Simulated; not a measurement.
# NaPH₂ (triplet): B2PLYP, RPA-PBE over a scan of the scale of all distances, 6-31G

Aim: run NaPH₂ (triplet) with these functionals over a scan of the scale of all distances, and hold them against the top wave-function level at the same points.

Computed with an electronic-structure code, Gaussian basis. Level: 6-31G, all electrons in the functionals, frozen cores in the correlation of double hybrids and RPA.

Plan: B2PLYP, RPA-PBE, at 0.885; 1.000; 1.113; 1.277; 1.511; 1.737; 2.018; 2.426.

40 further runs of the same task are left out: 19 for a known fault of the program, 14 that didn't finish, 7 set aside as unsound or not needed.

**1. The system**

The geometry derives from a PBE0/def2-TZVP stationary point (not a proven minimum). All distances are scaled together.

4 atoms, charge 0, spin multiplicity 3.

Atoms are counted from 1 here; the program's logs count them from 0.

Bond lengths: P1–H3 1.428 Å, P1–H4 1.422 Å. Angles: H3–P1–H4 92.2°.

Coordinates:

```
P     0.0000    0.0431    1.4855
Na    0.0000   -0.0140   -2.2040
H     0.0000    0.3514    2.8796
H     0.0000   -1.3562    1.7401
```

No dispersion term is added.

The geometry shown and the zero of energy belong to the point 1.000. The yardstick, FCI, and other wave-function levels (R restricted, U unrestricted, valence and pair active spaces) come from earlier runs.

**2. B2PLYP, 0.885**

File in.yaml:

```yaml
crystal:
  periodic: [false, false, false]
  atoms:
    - {symbol: P, position_ang: [0.000000, 0.038132, 1.314702]}
    - {symbol: Na, position_ang: [0.000000, -0.012387, -1.950530]}
    - {symbol: H, position_ang: [0.000000, 0.310979, 2.548481]}
    - {symbol: H, position_ang: [0.000000, -1.200239, 1.540028]}
basis:
  gaussian: {orbitals: 6-31G}
magnetization: {spin_polarized: true, initial_magnetization: 2}
hamiltonian: {xc: {name: B2PLYP}}
correlation: {electrons: outside_noble_gas}
```

Command:

```sh
$ dft run in.yaml --threads 1 --pin off --events-out ev --progress --plain --max-ram 2393MiB
```

Standard output:

```text
Functional definition: B2PLYP
  name "B2PLYP"
  cite "Grimme, J. Chem. Phys. 124, 034108 (2006) doi:10.1063/1.2148954"
  cite "Becke, Phys. Rev. A 38, 3098 (1988) doi:10.1103/PhysRevA.38.3098"
  cite "Lee, Yang & Parr, Phys. Rev. B 37, 785 (1988) doi:10.1103/PhysRevB.37.785"
  parameter a = 0.53
  parameter c = 0.27
  exchange = (1 - a)*b88_x + a*exact_x
  correlation = (1 - c)*lyp_c + c*(mp2_os + mp2_ss)
336 factors; integrals over basis functions are off by at most 1.7e-4 eV
mean field evaluation 1: about -13724.9098 eV, gradient 3.9e0 eV
mean field evaluation 2: about -13724.9451 eV, gradient 3.9e0 eV
mean field evaluation 4: about -13725.1411 eV, gradient 3.4e-1 eV
mean field evaluation 8: about -13725.1439 eV, gradient 5.4e-3 eV
mean field evaluation 16: about -13725.1439 eV, gradient 4.2e-6 eV
mean field -13725.14387930 eV, -504.3897343277 hartree, gradient 4.2e-6 eV, S^2 2.003011; 0 other end points of the search recorded, 0 dependent functions left out
10 core orbitals not correlated: weight in the atoms' cores, before any rotation towards them, 1.000 or more for the frozen orbitals, at most 0.000 for the correlated occupied ones
reference -13725.14401893 eV, -504.3897394590 hartree; 5, 3 occupied and 15, 17 virtual orbitals, 336 factors
second order -1.51246295 eV of doubles, -0.00000000 eV of singles
Total energy: -13725.55238393 eV, -504.4047465958 hartree
```

Run time: 0.6 s. Hardware: 1 thread of AMD EPYC 9B45, shared host.

From the report: ⟨S²⟩ of the determinant 2.003 (pure triplet: 2.00).

**3. B2PLYP, 1.000**

File in.yaml:

```yaml
crystal:
  periodic: [false, false, false]
  atoms:
    - {symbol: P, position_ang: [0.000000, 0.043087, 1.485539]}
    - {symbol: Na, position_ang: [0.000000, -0.013997, -2.203989]}
    - {symbol: H, position_ang: [0.000000, 0.351389, 2.879640]}
    - {symbol: H, position_ang: [0.000000, -1.356203, 1.740145]}
basis:
  gaussian: {orbitals: 6-31G}
magnetization: {spin_polarized: true, initial_magnetization: 2}
hamiltonian: {xc: {name: B2PLYP}}
correlation: {electrons: outside_noble_gas}
```

The command is unchanged.

Standard output:

```text
Functional definition: B2PLYP
  name "B2PLYP"
  cite "Grimme, J. Chem. Phys. 124, 034108 (2006) doi:10.1063/1.2148954"
  cite "Becke, Phys. Rev. A 38, 3098 (1988) doi:10.1103/PhysRevA.38.3098"
  cite "Lee, Yang & Parr, Phys. Rev. B 37, 785 (1988) doi:10.1103/PhysRevB.37.785"
  parameter a = 0.53
  parameter c = 0.27
  exchange = (1 - a)*b88_x + a*exact_x
  correlation = (1 - c)*lyp_c + c*(mp2_os + mp2_ss)
336 factors; integrals over basis functions are off by at most 2.5e-4 eV
mean field evaluation 1: about -13725.8371 eV, gradient 3.5e0 eV
mean field evaluation 2: about -13725.8662 eV, gradient 3.5e0 eV
mean field evaluation 4: about -13726.0507 eV, gradient 3.9e-1 eV
mean field evaluation 8: about -13726.0542 eV, gradient 1.0e-2 eV
mean field evaluation 16: about -13726.0542 eV, gradient 1.7e-5 eV
mean field -13726.05420769 eV, -504.4231882788 hartree, gradient 3.7e-6 eV, S^2 2.003263; 0 other end points of the search recorded, 0 dependent functions left out
10 core orbitals not correlated: weight in the atoms' cores, before any rotation towards them, 1.000 or more for the frozen orbitals, at most 0.000 for the correlated occupied ones
reference -13726.05435030 eV, -504.4231935197 hartree; 5, 3 occupied and 15, 17 virtual orbitals, 336 factors
second order -1.67056716 eV of doubles, -0.00000000 eV of singles
Total energy: -13726.50540343 eV, -504.4397694166 hartree
```

Wall time 0.63 s (1 thread of AMD EPYC 9B45, shared host).

From the report: ⟨S²⟩ of the determinant 2.003 (pure triplet: 2.00).

**4. B2PLYP, 1.113**

File in.yaml:

```yaml
crystal:
  periodic: [false, false, false]
  atoms:
    - {symbol: P, position_ang: [0.000000, 0.047956, 1.653405]}
    - {symbol: Na, position_ang: [0.000000, -0.015578, -2.453040]}
    - {symbol: H, position_ang: [0.000000, 0.391096, 3.205039]}
    - {symbol: H, position_ang: [0.000000, -1.509454, 1.936781]}
basis:
  gaussian: {orbitals: 6-31G}
magnetization: {spin_polarized: true, initial_magnetization: 2}
hamiltonian: {xc: {name: B2PLYP}}
correlation: {electrons: outside_noble_gas}
```

Launched as before.

Standard output:

```text
Functional definition: B2PLYP
  name "B2PLYP"
  cite "Grimme, J. Chem. Phys. 124, 034108 (2006) doi:10.1063/1.2148954"
  cite "Becke, Phys. Rev. A 38, 3098 (1988) doi:10.1103/PhysRevA.38.3098"
  cite "Lee, Yang & Parr, Phys. Rev. B 37, 785 (1988) doi:10.1103/PhysRevB.37.785"
  parameter a = 0.53
  parameter c = 0.27
  exchange = (1 - a)*b88_x + a*exact_x
  correlation = (1 - c)*lyp_c + c*(mp2_os + mp2_ss)
336 factors; integrals over basis functions are off by at most 2.8e-4 eV
mean field evaluation 1: about -13725.5704 eV, gradient 3.1e0 eV
mean field evaluation 2: about -13725.5926 eV, gradient 3.1e0 eV
mean field evaluation 4: about -13725.7701 eV, gradient 4.5e-1 eV
mean field evaluation 8: about -13725.7757 eV, gradient 2.4e-2 eV
mean field evaluation 16: about -13725.7757 eV, gradient 4.6e-5 eV
mean field -13725.77570498 eV, -504.4129534929 hartree, gradient 8.0e-6 eV, S^2 2.004631; 0 other end points of the search recorded, 0 dependent functions left out
10 core orbitals not correlated: weight in the atoms' cores, before any rotation towards them, 1.000 or more for the frozen orbitals, at most 0.000 for the correlated occupied ones
reference -13725.77585207 eV, -504.4129588987 hartree; 5, 3 occupied and 15, 17 virtual orbitals, 336 factors
second order -1.85348753 eV of doubles, -0.00000000 eV of singles
Total energy: -13726.27629371 eV, -504.4313497894 hartree
```

Wall time 0.63 s (1 thread of AMD EPYC 9B45, shared host).

From the report: ⟨S²⟩ of the determinant 2.005 (pure triplet: 2.00).

From 1.000: +0.229 eV.

**5. B2PLYP, 1.277**

File in.yaml:

```yaml
crystal:
  periodic: [false, false, false]
  atoms:
    - {symbol: P, position_ang: [0.000000, 0.055022, 1.897033]}
    - {symbol: Na, position_ang: [0.000000, -0.017874, -2.814494]}
    - {symbol: H, position_ang: [0.000000, 0.448724, 3.677300]}
    - {symbol: H, position_ang: [0.000000, -1.731871, 2.222165]}
basis:
  gaussian: {orbitals: 6-31G}
magnetization: {spin_polarized: true, initial_magnetization: 2}
hamiltonian: {xc: {name: B2PLYP}}
correlation: {electrons: outside_noble_gas}
```

Same command.

Standard output:

```text
Functional definition: B2PLYP
  name "B2PLYP"
  cite "Grimme, J. Chem. Phys. 124, 034108 (2006) doi:10.1063/1.2148954"
  cite "Becke, Phys. Rev. A 38, 3098 (1988) doi:10.1103/PhysRevA.38.3098"
  cite "Lee, Yang & Parr, Phys. Rev. B 37, 785 (1988) doi:10.1103/PhysRevB.37.785"
  parameter a = 0.53
  parameter c = 0.27
  exchange = (1 - a)*b88_x + a*exact_x
  correlation = (1 - c)*lyp_c + c*(mp2_os + mp2_ss)
336 factors; integrals over basis functions are off by at most 3.0e-4 eV
mean field evaluation 1: about -13724.2391 eV, gradient 2.8e0 eV
mean field evaluation 2: about -13724.2545 eV, gradient 2.8e0 eV
mean field evaluation 4: about -13724.5294 eV, gradient 5.9e-1 eV
mean field evaluation 8: about -13724.5469 eV, gradient 1.3e-1 eV
mean field evaluation 16: about -13724.5489 eV, gradient 4.7e-4 eV
mean field -13724.54889432 eV, -504.3678690331 hartree, gradient 2.7e-6 eV, S^2 2.020776; 0 other end points of the search recorded, 0 dependent functions left out
10 core orbitals not correlated: weight in the atoms' cores, before any rotation towards them, 1.000 or more for the frozen orbitals, at most 0.000 for the correlated occupied ones
reference -13724.54904888 eV, -504.3678747130 hartree; 5, 3 occupied and 15, 17 virtual orbitals, 336 factors
second order -2.15844260 eV of doubles, -0.00000000 eV of singles
Total energy: -13725.13182838 eV, -504.3892914647 hartree
```

Run time: 0.66 s. Hardware: 1 thread of AMD EPYC 9B45, shared host.

From the report: ⟨S²⟩ of the determinant 2.021 (pure triplet: 2.00).

From 1.000: +1.374 eV.

**6. B2PLYP, 1.511**

File in.yaml:

```yaml
crystal:
  periodic: [false, false, false]
  atoms:
    - {symbol: P, position_ang: [0.000000, 0.065105, 2.244649]}
    - {symbol: Na, position_ang: [0.000000, -0.021149, -3.330227]}
    - {symbol: H, position_ang: [0.000000, 0.530949, 4.351136]}
    - {symbol: H, position_ang: [0.000000, -2.049222, 2.629359]}
basis:
  gaussian: {orbitals: 6-31G}
magnetization: {spin_polarized: true, initial_magnetization: 2}
hamiltonian: {xc: {name: B2PLYP}}
correlation: {electrons: outside_noble_gas}
```

Same command.

Standard output:

```text
Functional definition: B2PLYP
  name "B2PLYP"
  cite "Grimme, J. Chem. Phys. 124, 034108 (2006) doi:10.1063/1.2148954"
  cite "Becke, Phys. Rev. A 38, 3098 (1988) doi:10.1103/PhysRevA.38.3098"
  cite "Lee, Yang & Parr, Phys. Rev. B 37, 785 (1988) doi:10.1103/PhysRevB.37.785"
  parameter a = 0.53
  parameter c = 0.27
  exchange = (1 - a)*b88_x + a*exact_x
  correlation = (1 - c)*lyp_c + c*(mp2_os + mp2_ss)
336 factors; integrals over basis functions are off by at most 2.6e-4 eV
mean field evaluation 1: about -13719.1804 eV, gradient 7.7e0 eV
mean field evaluation 2: about -13719.1996 eV, gradient 7.7e0 eV
mean field evaluation 4: about -13721.5967 eV, gradient 2.7e0 eV
mean field evaluation 8: about -13722.3600 eV, gradient 7.1e-1 eV
mean field evaluation 16: about -13722.6411 eV, gradient 9.9e-2 eV
mean field evaluation 32: about -13722.6416 eV, gradient 8.2e-3 eV
mean field evaluation 64: about -13705.5152 eV, gradient 1.4e1 eV
mean field evaluation 96: about -13720.6837 eV, gradient 7.9e-1 eV
mean field evaluation 128: about -13720.7663 eV, gradient 1.2e-5 eV
mean field evaluation 160: about -13720.5385 eV, gradient 3.6e0 eV
mean field evaluation 192: about -13722.3488 eV, gradient 4.6e-1 eV
mean field evaluation 224: about -13722.5668 eV, gradient 1.1e0 eV
mean field -13722.64156172 eV, -504.2977758527 hartree, gradient 2.0e-6 eV, S^2 2.640105; 11 other end points of the search recorded, 0 dependent functions left out
10 core orbitals not correlated: weight in the atoms' cores, before any rotation towards them, 1.000 or more for the frozen orbitals, at most 0.000 for the correlated occupied ones
reference -13722.64173459 eV, -504.2977822055 hartree; 5, 3 occupied and 15, 17 virtual orbitals, 336 factors
second order -1.59880985 eV of doubles, -0.00000000 eV of singles
Total energy: -13723.07341325 eV, -504.3136461036 hartree
```

Run time: 4.2 s. Hardware: 1 thread of AMD EPYC 9B45, shared host.

From the report: ⟨S²⟩ of the determinant 2.640 (pure triplet: 2.00). The determinant is far from a pure spin state, so its energy mixes those of several spin states (harmless only where they are near-degenerate, as at dissociation).

From 1.000: +3.432 eV.

**7. B2PLYP, 1.737**

File in.yaml:

```yaml
crystal:
  periodic: [false, false, false]
  atoms:
    - {symbol: P, position_ang: [0.000000, 0.074843, 2.580381]}
    - {symbol: Na, position_ang: [0.000000, -0.024312, -3.828329]}
    - {symbol: H, position_ang: [0.000000, 0.610363, 5.001935]}
    - {symbol: H, position_ang: [0.000000, -2.355724, 3.022632]}
basis:
  gaussian: {orbitals: 6-31G}
magnetization: {spin_polarized: true, initial_magnetization: 2}
hamiltonian: {xc: {name: B2PLYP}}
correlation: {electrons: outside_noble_gas}
```

Same command.

Standard output:

```text
Functional definition: B2PLYP
  name "B2PLYP"
  cite "Grimme, J. Chem. Phys. 124, 034108 (2006) doi:10.1063/1.2148954"
  cite "Becke, Phys. Rev. A 38, 3098 (1988) doi:10.1103/PhysRevA.38.3098"
  cite "Lee, Yang & Parr, Phys. Rev. B 37, 785 (1988) doi:10.1103/PhysRevB.37.785"
  parameter a = 0.53
  parameter c = 0.27
  exchange = (1 - a)*b88_x + a*exact_x
  correlation = (1 - c)*lyp_c + c*(mp2_os + mp2_ss)
336 factors; integrals over basis functions are off by at most 3.6e-4 eV
mean field evaluation 1: about -13717.8210 eV, gradient 5.9e0 eV
mean field evaluation 2: about -13717.8358 eV, gradient 5.9e0 eV
mean field evaluation 4: about -13718.7059 eV, gradient 4.2e0 eV
mean field evaluation 8: about -13720.3255 eV, gradient 2.1e0 eV
mean field evaluation 16: about -13721.6786 eV, gradient 6.5e-2 eV
mean field evaluation 32: about -13721.6788 eV, gradient 4.7e-4 eV
mean field evaluation 64: about -13720.9689 eV, gradient 2.3e-1 eV
mean field evaluation 96: about -13719.9991 eV, gradient 3.0e-6 eV
mean field evaluation 128: about -13713.3129 eV, gradient 1.3e1 eV
mean field evaluation 160: about -13721.0654 eV, gradient 1.3e-2 eV
mean field evaluation 192: about -13696.1802 eV, gradient 1.5e1 eV
mean field -13721.67876968 eV, -504.2623938978 hartree, gradient 4.3e-6 eV, S^2 3.380633; 13 other end points of the search recorded, 0 dependent functions left out
10 core orbitals not correlated: weight in the atoms' cores, before any rotation towards them, 1.000 or more for the frozen orbitals, at most 0.000 for the correlated occupied ones
reference -13721.67896123 eV, -504.2624009370 hartree; 5, 3 occupied and 15, 17 virtual orbitals, 336 factors
second order -0.79900681 eV of doubles, -0.00000000 eV of singles
Total energy: -13721.89469307 eV, -504.2703289359 hartree
```

It took 5 s on 1 thread of AMD EPYC 9B45, shared host.

From the report: ⟨S²⟩ of the determinant 3.381 (pure triplet: 2.00). The determinant is far from a pure spin state, so its energy mixes those of several spin states (harmless only where they are near-degenerate, as at dissociation).

From 1.000: +4.611 eV.

**8. B2PLYP, 2.018**

File in.yaml:

```yaml
crystal:
  periodic: [false, false, false]
  atoms:
    - {symbol: P, position_ang: [0.000000, 0.086950, 2.997818]}
    - {symbol: Na, position_ang: [0.000000, -0.028245, -4.447650]}
    - {symbol: H, position_ang: [0.000000, 0.709103, 5.811114]}
    - {symbol: H, position_ang: [0.000000, -2.736817, 3.511613]}
basis:
  gaussian: {orbitals: 6-31G}
magnetization: {spin_polarized: true, initial_magnetization: 2}
hamiltonian: {xc: {name: B2PLYP}}
correlation: {electrons: outside_noble_gas}
```

The command is unchanged.

Standard output:

```text
Functional definition: B2PLYP
  name "B2PLYP"
  cite "Grimme, J. Chem. Phys. 124, 034108 (2006) doi:10.1063/1.2148954"
  cite "Becke, Phys. Rev. A 38, 3098 (1988) doi:10.1103/PhysRevA.38.3098"
  cite "Lee, Yang & Parr, Phys. Rev. B 37, 785 (1988) doi:10.1103/PhysRevB.37.785"
  parameter a = 0.53
  parameter c = 0.27
  exchange = (1 - a)*b88_x + a*exact_x
  correlation = (1 - c)*lyp_c + c*(mp2_os + mp2_ss)
340 factors; integrals over basis functions are off by at most 2.6e-4 eV
mean field evaluation 1: about -13716.4727 eV, gradient 5.4e0 eV
mean field evaluation 2: about -13716.4850 eV, gradient 5.4e0 eV
mean field evaluation 4: about -13716.4303 eV, gradient 5.4e0 eV
mean field evaluation 8: about -13716.7704 eV, gradient 3.6e0 eV
mean field evaluation 16: about -13720.8773 eV, gradient 1.7e-2 eV
mean field evaluation 32: about -13721.1931 eV, gradient 4.0e-3 eV
mean field evaluation 64: about -13720.8673 eV, gradient 1.4e-2 eV
mean field evaluation 96: about -13720.0548 eV, gradient 8.7e-2 eV
mean field evaluation 128: about -13718.6232 eV, gradient 6.0e0 eV
mean field evaluation 160: about -13720.0134 eV, gradient 3.2e-4 eV
mean field evaluation 192: about -13692.9978 eV, gradient 1.2e1 eV
mean field -13721.19305123 eV, -504.2445440740 hartree, gradient 3.6e-6 eV, S^2 3.785506; 10 other end points of the search recorded, 0 dependent functions left out
10 core orbitals not correlated: weight in the atoms' cores, before any rotation towards them, 1.000 or more for the frozen orbitals, at most 0.000 for the correlated occupied ones
reference -13721.19326242 eV, -504.2445518352 hartree; 5, 3 occupied and 15, 17 virtual orbitals, 340 factors
second order -0.48945848 eV of doubles, -0.00000000 eV of singles
Total energy: -13721.32541621 eV, -504.2494083975 hartree
```

It took 4.9 s on 1 thread of AMD EPYC 9B45, shared host.

From the report: ⟨S²⟩ of the determinant 3.786 (pure triplet: 2.00). The determinant is far from a pure spin state, so its energy mixes those of several spin states (harmless only where they are near-degenerate, as at dissociation).

From 1.000: +5.180 eV.

**9. B2PLYP, 2.426**

File in.yaml:

```yaml
crystal:
  periodic: [false, false, false]
  atoms:
    - {symbol: P, position_ang: [0.000000, 0.104530, 3.603918]}
    - {symbol: Na, position_ang: [0.000000, -0.033956, -5.346877]}
    - {symbol: H, position_ang: [0.000000, 0.852470, 6.986007]}
    - {symbol: H, position_ang: [0.000000, -3.290148, 4.221592]}
basis:
  gaussian: {orbitals: 6-31G}
magnetization: {spin_polarized: true, initial_magnetization: 2}
hamiltonian: {xc: {name: B2PLYP}}
correlation: {electrons: outside_noble_gas}
```

Same command.

Standard output:

```text
Functional definition: B2PLYP
  name "B2PLYP"
  cite "Grimme, J. Chem. Phys. 124, 034108 (2006) doi:10.1063/1.2148954"
  cite "Becke, Phys. Rev. A 38, 3098 (1988) doi:10.1103/PhysRevA.38.3098"
  cite "Lee, Yang & Parr, Phys. Rev. B 37, 785 (1988) doi:10.1103/PhysRevB.37.785"
  parameter a = 0.53
  parameter c = 0.27
  exchange = (1 - a)*b88_x + a*exact_x
  correlation = (1 - c)*lyp_c + c*(mp2_os + mp2_ss)
338 factors; integrals over basis functions are off by at most 2.1e-4 eV
mean field evaluation 1: about -13714.3993 eV, gradient 8.2e0 eV
mean field evaluation 2: about -13714.4077 eV, gradient 8.2e0 eV
mean field evaluation 4: about -13714.3562 eV, gradient 7.6e0 eV
mean field evaluation 8: about -13715.6401 eV, gradient 5.9e0 eV
mean field evaluation 16: about -13720.8962 eV, gradient 3.1e-3 eV
mean field evaluation 32: about -13720.9741 eV, gradient 1.2e-5 eV
mean field evaluation 64: about -13720.8936 eV, gradient 1.8e-5 eV
mean field -13720.97406565 eV, -504.2364965024 hartree, gradient 2.5e-6 eV, S^2 3.956567; 6 other end points of the search recorded, 0 dependent functions left out
10 core orbitals not correlated: weight in the atoms' cores, before any rotation towards them, 1.000 or more for the frozen orbitals, at most 0.000 for the correlated occupied ones
reference -13720.97430476 eV, -504.2365052894 hartree; 5, 3 occupied and 15, 17 virtual orbitals, 338 factors
second order -0.39572505 eV of doubles, -0.00000000 eV of singles
Total energy: -13721.08115052 eV, -504.2404317988 hartree
```

Run time: 1.5 s. Hardware: 1 thread of AMD EPYC 9B45, shared host.

From the report: ⟨S²⟩ of the determinant 3.957 (pure triplet: 2.00). The determinant is far from a pure spin state, so its energy mixes those of several spin states (harmless only where they are near-degenerate, as at dissociation).

From 1.000: +5.424 eV.

**10. RPA-PBE, 0.885**

File in.yaml:

```yaml
crystal:
  periodic: [false, false, false]
  atoms:
    - {symbol: P, position_ang: [0.000000, 0.038132, 1.314702]}
    - {symbol: Na, position_ang: [0.000000, -0.012387, -1.950530]}
    - {symbol: H, position_ang: [0.000000, 0.310979, 2.548481]}
    - {symbol: H, position_ang: [0.000000, -1.200239, 1.540028]}
basis:
  gaussian: {orbitals: 6-31G}
magnetization: {spin_polarized: true, initial_magnetization: 2}
hamiltonian: {xc: {name: PBE}}
correlation: {method: rpa, electrons: outside_noble_gas}
```

The command is unchanged.

Standard output:

```text
Functional definition: PBE
  name "PBE"
  cite "Perdew, Burke & Ernzerhof, Phys. Rev. Lett. 77, 3865 (1996) doi:10.1103/PhysRevLett.77.3865"
  parent pbe
  parameter kappa = 0.804
  parameter beta = 0.06672455060314922
  exchange = pbe_x(kappa = kappa, mu = beta*pi^2/3)
  correlation = pbe_c(beta = beta)
336 factors; integrals over basis functions are off by at most 1.7e-4 eV
mean field evaluation 1: about -13725.0360 eV, gradient 6.6e0 eV
mean field evaluation 2: about -13725.0285 eV, gradient 6.6e0 eV
mean field evaluation 4: about -13725.4897 eV, gradient 6.6e-1 eV
mean field evaluation 8: about -13725.4927 eV, gradient 3.7e-3 eV
mean field evaluation 16: about -13723.8845 eV, gradient 9.0e-1 eV
mean field -13725.49267217 eV, -504.4025522293 hartree, gradient 1.7e-6 eV, S^2 2.001432; 0 other end points of the search recorded, 0 dependent functions left out
10 core orbitals not correlated: weight in the atoms' cores, before any rotation towards them, 1.000 or more for the frozen orbitals, at most 0.000 for the correlated occupied ones
reference -13703.94870985 eV, -503.6108262168 hartree; 5, 3 occupied and 15, 17 virtual orbitals, 336 factors
Total energy: -13707.10345181 eV, -503.7267608455 hartree
```

Wall time 0.51 s (1 thread of AMD EPYC 9B45, shared host).

From the report: ⟨S²⟩ of the determinant 2.001 (pure triplet: 2.00).

(Continued in part 2 of 2.)
